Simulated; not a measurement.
# NaC (quartet): PBE, r2SCAN, PBE0, B3LYP, wB97M-V, B2PLYP over vertical spin and charge gaps, cc-pVTZ, part 2 of 3

Gaussian basis; cc-pVTZ, all electrons in the functionals, frozen cores in the correlation of double hybrids and RPA. The steps go on from the part before.

### 14 PBE0, charge 0, sextet

File in.yaml:

```yaml
crystal:
  periodic: [false, false, false]
  atoms:
    - {symbol: C, position_ang: [0.000000, 0.000000, 0.000000]}
    - {symbol: Na, position_ang: [0.000000, 0.000000, 2.228800]}
basis:
  gaussian: {orbitals: cc-pVTZ}
magnetization: {spin_polarized: true, initial_magnetization: 5}
hamiltonian: {xc: {name: PBE0}}
output: {orbitals: {seedname: orbitals}}
```

The run is started by

```console
$ dft run in.yaml --threads 1 --pin off --events-out ev --progress --plain --max-ram 2393MiB
```

The program printed, cut to the lines that bear on the results:

```text
Functional definition: PBE0
  name "PBE0"
  cite "Adamo & Barone, J. Chem. Phys. 110, 6158 (1999) doi:10.1063/1.478522"
  cite "Perdew, Burke & Ernzerhof, Phys. Rev. Lett. 77, 3865 (1996) doi:10.1103/PhysRevLett.77.3865"
  parent pbe
[...]
440 factors; their error is unknown
[...]
mean field -5437.12221753 eV, -199.8105560805 hartree, gradient 2.3e-5 eV, S^2 8.750025; 0 other end points of the search recorded, 0 dependent functions left out
reference -5437.12225235 eV, -199.8105573599 hartree; 11, 6 occupied and 53, 58 virtual orbitals, 440 factors
Total energy: -5437.12225235 eV, -199.8105573599 hartree
```

Run time: 1.7 s. Hardware: 1 thread of Arm Neoverse V1, shared host.

From the report: ⟨S²⟩ of the determinant 8.750 (pure sextet: 8.75).

From charge 0, quartet: +652.2 kJ/mol.

### 15 PBE0, charge 1, triplet

Edit in.yaml of step 14 so:

```diff
@@ -7,3 +7,4 @@
   gaussian: {orbitals: cc-pVTZ}
-magnetization: {spin_polarized: true, initial_magnetization: 5}
+total_charge: 1
+magnetization: {spin_polarized: true, initial_magnetization: 2}
 hamiltonian: {xc: {name: PBE0}}
```

Same command.

The program printed, cut to the lines that bear on the results:

```text
Functional definition: PBE0
  name "PBE0"
  cite "Adamo & Barone, J. Chem. Phys. 110, 6158 (1999) doi:10.1063/1.478522"
  cite "Perdew, Burke & Ernzerhof, Phys. Rev. Lett. 77, 3865 (1996) doi:10.1103/PhysRevLett.77.3865"
  parent pbe
[...]
440 factors; their error is unknown
[...]
mean field -5436.65689373 eV, -199.7934557462 hartree, gradient 1.1e-5 eV, S^2 2.003378; 1 other end points of the search recorded, 0 dependent functions left out
reference -5436.65692867 eV, -199.7934570303 hartree; 9, 7 occupied and 55, 57 virtual orbitals, 440 factors
Total energy: -5436.65692867 eV, -199.7934570303 hartree
```

Wall time 2.7 s (1 thread of Arm Neoverse V1, shared host).

From the report: ⟨S²⟩ of the determinant 2.003 (pure triplet: 2.00).

From charge 0, quartet: +697.1 kJ/mol.

### 16 PBE0, charge 1, quintet

Edit in.yaml of step 15 so:

```diff
@@ -8,3 +8,3 @@
 total_charge: 1
-magnetization: {spin_polarized: true, initial_magnetization: 2}
+magnetization: {spin_polarized: true, initial_magnetization: 4}
 hamiltonian: {xc: {name: PBE0}}
```

The command is unchanged.

The program printed, cut to the lines that bear on the results:

```text
Functional definition: PBE0
  name "PBE0"
  cite "Adamo & Barone, J. Chem. Phys. 110, 6158 (1999) doi:10.1063/1.478522"
  cite "Perdew, Burke & Ernzerhof, Phys. Rev. Lett. 77, 3865 (1996) doi:10.1103/PhysRevLett.77.3865"
  parent pbe
[...]
440 factors; their error is unknown
[...]
mean field -5432.39206245 eV, -199.6367260873 hartree, gradient 6.3e-5 eV, S^2 6.000016; 0 other end points of the search recorded, 0 dependent functions left out
reference -5432.39209951 eV, -199.6367274493 hartree; 10, 6 occupied and 54, 58 virtual orbitals, 440 factors
Total energy: -5432.39209951 eV, -199.6367274493 hartree
```

Run time: 1.6 s. Hardware: 1 thread of Arm Neoverse V1, shared host.

From the report: ⟨S²⟩ of the determinant 6.000 (pure quintet: 6.00).

From charge 0, quartet: +1108.6 kJ/mol.

### 17 B3LYP, charge 0, quartet

File in.yaml:

```yaml
crystal:
  periodic: [false, false, false]
  atoms:
    - {symbol: C, position_ang: [0.000000, 0.000000, 0.000000]}
    - {symbol: Na, position_ang: [0.000000, 0.000000, 2.228800]}
basis:
  gaussian: {orbitals: cc-pVTZ}
magnetization: {spin_polarized: true, initial_magnetization: 3}
hamiltonian: {xc: {name: B3LYP}}
```

The command is unchanged.

The program printed, cut to the lines that bear on the results:

```text
Functional definition: B3LYP
  name "B3LYP"
  cite "Stephens, Devlin, Chabalowski & Frisch, J. Phys. Chem. 98, 11623 (1994) doi:10.1021/j100096a001"
  cite "Becke, Phys. Rev. A 38, 3098 (1988) doi:10.1103/PhysRevA.38.3098"
  cite "Lee, Yang & Parr, Phys. Rev. B 37, 785 (1988) doi:10.1103/PhysRevB.37.785"
  cite "Vosko, Wilk & Nusair, Can. J. Phys. 58, 1200 (1980) doi:10.1139/p80-159"
[...]
428 factors; their error is unknown
[...]
mean field -5448.34102593 eV, -200.2228396849 hartree, gradient 2.0e-5 eV, S^2 3.753126; 0 other end points of the search recorded, 0 dependent functions left out
reference -5448.34126676 eV, -200.2228485350 hartree; 10, 7 occupied and 54, 57 virtual orbitals, 428 factors
Total energy: -5448.34126676 eV, -200.2228485350 hartree
```

Run time: 1.9 s. Hardware: 1 thread of Arm Neoverse V1, shared host.

From the report: ⟨S²⟩ of the determinant 3.753 (pure quartet: 3.75).

### 18 B3LYP, charge 0, doublet

Edit in.yaml of step 17 so:

```diff
@@ -7,3 +7,3 @@
   gaussian: {orbitals: cc-pVTZ}
-magnetization: {spin_polarized: true, initial_magnetization: 3}
+magnetization: {spin_polarized: true, initial_magnetization: 1}
 hamiltonian: {xc: {name: B3LYP}}
```

The command is unchanged.

The program printed, cut to the lines that bear on the results:

```text
Functional definition: B3LYP
  name "B3LYP"
  cite "Stephens, Devlin, Chabalowski & Frisch, J. Phys. Chem. 98, 11623 (1994) doi:10.1021/j100096a001"
  cite "Becke, Phys. Rev. A 38, 3098 (1988) doi:10.1103/PhysRevA.38.3098"
  cite "Lee, Yang & Parr, Phys. Rev. B 37, 785 (1988) doi:10.1103/PhysRevB.37.785"
  cite "Vosko, Wilk & Nusair, Can. J. Phys. 58, 1200 (1980) doi:10.1139/p80-159"
[...]
428 factors; their error is unknown
[...]
mean field -5447.84418987 eV, -200.2045812963 hartree, gradient 2.0e-6 eV, S^2 1.690546; 10 other end points of the search recorded, 0 dependent functions left out
reference -5447.84442916 eV, -200.2045900902 hartree; 9, 8 occupied and 55, 56 virtual orbitals, 428 factors
Total energy: -5447.84442916 eV, -200.2045900902 hartree
```

It took 12 s on 1 thread of Arm Neoverse V1, shared host.

From the report: ⟨S²⟩ of the determinant 1.691 (pure doublet: 0.75). The determinant of B3LYP (⟨S²⟩ 1.69) is far from a pure spin state, so its energy mixes those of several spin states; that is harmless only where they are near-degenerate.

From charge 0, quartet: +47.9 kJ/mol.

### 19 B3LYP, charge 0, sextet

Edit in.yaml of step 18 so:

```diff
@@ -7,3 +7,3 @@
   gaussian: {orbitals: cc-pVTZ}
-magnetization: {spin_polarized: true, initial_magnetization: 1}
+magnetization: {spin_polarized: true, initial_magnetization: 5}
 hamiltonian: {xc: {name: B3LYP}}
```

Launched as before.

The program printed, cut to the lines that bear on the results:

```text
Functional definition: B3LYP
  name "B3LYP"
  cite "Stephens, Devlin, Chabalowski & Frisch, J. Phys. Chem. 98, 11623 (1994) doi:10.1021/j100096a001"
  cite "Becke, Phys. Rev. A 38, 3098 (1988) doi:10.1103/PhysRevA.38.3098"
  cite "Lee, Yang & Parr, Phys. Rev. B 37, 785 (1988) doi:10.1103/PhysRevB.37.785"
  cite "Vosko, Wilk & Nusair, Can. J. Phys. 58, 1200 (1980) doi:10.1139/p80-159"
[...]
428 factors; their error is unknown
[...]
mean field -5441.04285809 eV, -199.9546369635 hartree, gradient 1.3e-5 eV, S^2 8.750023; 0 other end points of the search recorded, 0 dependent functions left out
reference -5441.04308190 eV, -199.9546451884 hartree; 11, 6 occupied and 53, 58 virtual orbitals, 428 factors
Total energy: -5441.04308190 eV, -199.9546451884 hartree
```

Wall time 1.7 s (1 thread of Arm Neoverse V1, shared host).

From the report: ⟨S²⟩ of the determinant 8.750 (pure sextet: 8.75).

From charge 0, quartet: +704.2 kJ/mol.

### 20 B3LYP, charge 1, triplet

Edit in.yaml of step 19 so:

```diff
@@ -7,3 +7,4 @@
   gaussian: {orbitals: cc-pVTZ}
-magnetization: {spin_polarized: true, initial_magnetization: 5}
+total_charge: 1
+magnetization: {spin_polarized: true, initial_magnetization: 2}
 hamiltonian: {xc: {name: B3LYP}}
```

Same command.

The program printed, cut to the lines that bear on the results:

```text
Functional definition: B3LYP
  name "B3LYP"
  cite "Stephens, Devlin, Chabalowski & Frisch, J. Phys. Chem. 98, 11623 (1994) doi:10.1021/j100096a001"
  cite "Becke, Phys. Rev. A 38, 3098 (1988) doi:10.1103/PhysRevA.38.3098"
  cite "Lee, Yang & Parr, Phys. Rev. B 37, 785 (1988) doi:10.1103/PhysRevB.37.785"
  cite "Vosko, Wilk & Nusair, Can. J. Phys. 58, 1200 (1980) doi:10.1139/p80-159"
[...]
428 factors; their error is unknown
[...]
mean field -5441.15323549 eV, -199.9586932582 hartree, gradient 9.3e-6 eV, S^2 2.003300; 1 other end points of the search recorded, 0 dependent functions left out
reference -5441.15344951 eV, -199.9587011232 hartree; 9, 7 occupied and 55, 57 virtual orbitals, 428 factors
Total energy: -5441.15344951 eV, -199.9587011232 hartree
```

Wall time 3.1 s (1 thread of Arm Neoverse V1, shared host).

From the report: ⟨S²⟩ of the determinant 2.003 (pure triplet: 2.00).

From charge 0, quartet: +693.5 kJ/mol.

### 21 B3LYP, charge 1, quintet

Edit in.yaml of step 20 so:

```diff
@@ -8,3 +8,3 @@
 total_charge: 1
-magnetization: {spin_polarized: true, initial_magnetization: 2}
+magnetization: {spin_polarized: true, initial_magnetization: 4}
 hamiltonian: {xc: {name: B3LYP}}
```

The command is unchanged.

The program printed, cut to the lines that bear on the results:

```text
Functional definition: B3LYP
  name "B3LYP"
  cite "Stephens, Devlin, Chabalowski & Frisch, J. Phys. Chem. 98, 11623 (1994) doi:10.1021/j100096a001"
  cite "Becke, Phys. Rev. A 38, 3098 (1988) doi:10.1103/PhysRevA.38.3098"
  cite "Lee, Yang & Parr, Phys. Rev. B 37, 785 (1988) doi:10.1103/PhysRevB.37.785"
  cite "Vosko, Wilk & Nusair, Can. J. Phys. 58, 1200 (1980) doi:10.1139/p80-159"
[...]
428 factors; their error is unknown
[...]
mean field -5436.25070486 eV, -199.7785285807 hartree, gradient 5.0e-5 eV, S^2 6.000025; 0 other end points of the search recorded, 0 dependent functions left out
reference -5436.25094478 eV, -199.7785373973 hartree; 10, 6 occupied and 54, 58 virtual orbitals, 428 factors
Total energy: -5436.25094478 eV, -199.7785373973 hartree
```

Wall time 1.7 s (1 thread of Arm Neoverse V1, shared host).

From the report: ⟨S²⟩ of the determinant 6.000 (pure quintet: 6.00).

From charge 0, quartet: +1166.5 kJ/mol.

### 22 wB97M-V, charge 0, quartet

File in.yaml:

```yaml
crystal:
  periodic: [false, false, false]
  atoms:
    - {symbol: C, position_ang: [0.000000, 0.000000, 0.000000]}
    - {symbol: Na, position_ang: [0.000000, 0.000000, 2.228800]}
basis:
  gaussian: {orbitals: cc-pVTZ}
magnetization: {spin_polarized: true, initial_magnetization: 3}
hamiltonian: {xc: {name: wB97M-V}}
output: {orbitals: {seedname: orbitals}}
```

Launched as before.

The program printed, cut to the lines that bear on the results:

```text
Functional definition: wB97M-V
  name "wB97M-V"
  cite "Mardirossian & Head-Gordon, J. Chem. Phys. 144, 214110 (2016) doi:10.1063/1.4952647"
  cite "Becke, J. Chem. Phys. 107, 8554 (1997) doi:10.1063/1.475007"
  cite "Vydrov & Van Voorhis, J. Chem. Phys. 133, 244103 (2010) doi:10.1063/1.3521275"
  # Of w^i u^j: cxij and so on, Table III.
[...]
  gx(w, u) = 1 - cx + cx01*u + cx10*w
[...]
      + integral(e_c_pw_mod_opposite_spin*gos(b97_w_opposite, b97_u_opposite)) + vv10(b, c)
428 factors; their error is unknown
135 factors; integrals over basis functions are off by at most 1.2e-4 eV
[...]
mean field -5447.20403239 eV, -200.1810559428 hartree, gradient 2.5e-5 eV, S^2 3.751936; 0 other end points of the search recorded, 0 dependent functions left out
reference -5447.20410551 eV, -200.1810586298 hartree; 10, 7 occupied and 54, 57 virtual orbitals, 428 factors
Total energy: -5447.20410551 eV, -200.1810586298 hartree
```

Wall time 7.5 s (1 thread of Arm Neoverse V1, shared host).

From the report: ⟨S²⟩ of the determinant 3.752 (pure quartet: 3.75).

### 23 wB97M-V, charge 0, doublet

Edit in.yaml of step 22 so:

```diff
@@ -7,3 +7,3 @@
   gaussian: {orbitals: cc-pVTZ}
-magnetization: {spin_polarized: true, initial_magnetization: 3}
+magnetization: {spin_polarized: true, initial_magnetization: 1}
 hamiltonian: {xc: {name: wB97M-V}}
```

The command is unchanged.

The program printed, cut to the lines that bear on the results:

```text
Functional definition: wB97M-V
  name "wB97M-V"
  cite "Mardirossian & Head-Gordon, J. Chem. Phys. 144, 214110 (2016) doi:10.1063/1.4952647"
  cite "Becke, J. Chem. Phys. 107, 8554 (1997) doi:10.1063/1.475007"
  cite "Vydrov & Van Voorhis, J. Chem. Phys. 133, 244103 (2010) doi:10.1063/1.3521275"
  # Of w^i u^j: cxij and so on, Table III.
[...]
  gx(w, u) = 1 - cx + cx01*u + cx10*w
[...]
      + integral(e_c_pw_mod_opposite_spin*gos(b97_w_opposite, b97_u_opposite)) + vv10(b, c)
428 factors; their error is unknown
135 factors; integrals over basis functions are off by at most 1.2e-4 eV
[...]
mean field -5446.29394723 eV, -200.1476109299 hartree, gradient 5.9e-6 eV, S^2 1.662472; 9 other end points of the search recorded, 0 dependent functions left out
reference -5446.29401908 eV, -200.1476135706 hartree; 9, 8 occupied and 55, 56 virtual orbitals, 428 factors
Total energy: -5446.29401908 eV, -200.1476135706 hartree
```

Run time: 35 s. Hardware: 1 thread of Arm Neoverse V1, shared host.

From the report: ⟨S²⟩ of the determinant 1.662 (pure doublet: 0.75). The determinant of wB97M-V (⟨S²⟩ 1.66) is far from a pure spin state, so its energy mixes those of several spin states; that is harmless only where they are near-degenerate.

From charge 0, quartet: +87.8 kJ/mol.

### 24 wB97M-V, charge 0, sextet

Edit in.yaml of step 23 so:

```diff
@@ -7,3 +7,3 @@
   gaussian: {orbitals: cc-pVTZ}
-magnetization: {spin_polarized: true, initial_magnetization: 1}
+magnetization: {spin_polarized: true, initial_magnetization: 5}
 hamiltonian: {xc: {name: wB97M-V}}
```

The command is unchanged.

The program printed, cut to the lines that bear on the results:

```text
Functional definition: wB97M-V
  name "wB97M-V"
  cite "Mardirossian & Head-Gordon, J. Chem. Phys. 144, 214110 (2016) doi:10.1063/1.4952647"
  cite "Becke, J. Chem. Phys. 107, 8554 (1997) doi:10.1063/1.475007"
  cite "Vydrov & Van Voorhis, J. Chem. Phys. 133, 244103 (2010) doi:10.1063/1.3521275"
  # Of w^i u^j: cxij and so on, Table III.
[...]
  gx(w, u) = 1 - cx + cx01*u + cx10*w
[...]
      + integral(e_c_pw_mod_opposite_spin*gos(b97_w_opposite, b97_u_opposite)) + vv10(b, c)
428 factors; their error is unknown
135 factors; integrals over basis functions are off by at most 1.2e-4 eV
[...]
mean field -5439.89119644 eV, -199.9123141785 hartree, gradient 2.3e-5 eV, S^2 8.750026; 0 other end points of the search recorded, 0 dependent functions left out
reference -5439.89123351 eV, -199.9123155408 hartree; 11, 6 occupied and 53, 58 virtual orbitals, 428 factors
Total energy: -5439.89123351 eV, -199.9123155408 hartree
```

Run time: 7 s. Hardware: 1 thread of Arm Neoverse V1, shared host.

From the report: ⟨S²⟩ of the determinant 8.750 (pure sextet: 8.75).

From charge 0, quartet: +705.6 kJ/mol.

### 25 wB97M-V, charge 1, triplet

Edit in.yaml of step 24 so:

```diff
@@ -7,3 +7,4 @@
   gaussian: {orbitals: cc-pVTZ}
-magnetization: {spin_polarized: true, initial_magnetization: 5}
+total_charge: 1
+magnetization: {spin_polarized: true, initial_magnetization: 2}
 hamiltonian: {xc: {name: wB97M-V}}
```

Same command.

The program printed, cut to the lines that bear on the results:

```text
Functional definition: wB97M-V
  name "wB97M-V"
  cite "Mardirossian & Head-Gordon, J. Chem. Phys. 144, 214110 (2016) doi:10.1063/1.4952647"
  cite "Becke, J. Chem. Phys. 107, 8554 (1997) doi:10.1063/1.475007"
  cite "Vydrov & Van Voorhis, J. Chem. Phys. 133, 244103 (2010) doi:10.1063/1.3521275"
  # Of w^i u^j: cxij and so on, Table III.
[...]
  gx(w, u) = 1 - cx + cx01*u + cx10*w
[...]
      + integral(e_c_pw_mod_opposite_spin*gos(b97_w_opposite, b97_u_opposite)) + vv10(b, c)
428 factors; their error is unknown
135 factors; integrals over basis functions are off by at most 1.2e-4 eV
[...]
mean field -5440.12867359 eV, -199.9210413027 hartree, gradient 2.1e-5 eV, S^2 2.002004; 1 other end points of the search recorded, 0 dependent functions left out
reference -5440.12872041 eV, -199.9210430235 hartree; 9, 7 occupied and 55, 57 virtual orbitals, 428 factors
Total energy: -5440.12872041 eV, -199.9210430235 hartree
```

Run time: 12 s. Hardware: 1 thread of Arm Neoverse V1, shared host.

From the report: ⟨S²⟩ of the determinant 2.002 (pure triplet: 2.00).

From charge 0, quartet: +682.7 kJ/mol.

(Continued in part 3 of 3.)
